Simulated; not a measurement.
InSb:
```yaml
crystal:
  lattice:
    - [0.00000, 3.27870, 3.27870]
    - [3.27870, 0.00000, 3.27870]
    - [3.27870, 3.27870, 0.00000]
  atoms:
    - { symbol: In, position: [0.00000, 0.00000, 0.00000] }
    - { symbol: Sb, position: [0.75000, 0.75000, 0.75000] }
```

Relaxed with r²SCAN. Special points in fractions of this cell's reciprocal vectors: Γ (0.000, 0.000, 0.000); X (0.500, 0.000, 0.500); U (0.625, 0.250, 0.625); K (0.375, 0.375, 0.750); L (0.500, 0.500, 0.500); W (0.500, 0.250, 0.750).

Question: List the band energies nearest the Fermi level at these points for r²SCAN in a plane-wave PAW code.

Answer: In eV from the Fermi level; about four levels below and three above (degenerate sets whole), none deeper than 8.9 eV; points with the same levels are listed once.

```
k                    below                above
-  -----------------------  -------------------
Γ  -0.03 -0.03 -0.03 -0.01       3.21 3.21 3.21
X        -5.93 -2.26 -2.26  1.55 1.61 8.51 8.51
U        -5.79 -3.09 -1.92       1.85 3.93 6.60
L        -5.62 -1.02 -1.02       0.74 4.08 4.08
W        -5.82 -2.84 -2.70       3.67 4.22 4.56
```

Space group F-43m (zinc blende). The cell was relaxed with r²SCAN under the symmetry of its start. The measured gap is 0.26 eV (E0, Γ; static lattice; as given in arXiv:2302.06325), which this level misses. At Γ the single level at -0.01 eV is the conduction-band minimum, just above the threefold valence-band top at -0.03 eV: the bands nearly touch but don't overlap there. It counts as below the Fermi level only because smearing (0.05 eV) on a finite mesh places that level slightly too high. Scalar-relativistic: spin–orbit coupling is off unless named, which matters more the heavier the elements.

Potentials: the earlier of the program's two PAW sets. The files were generated under PBE; for other functionals the program regenerates the frozen cores, and for LDA and PBEsol the local potential too.
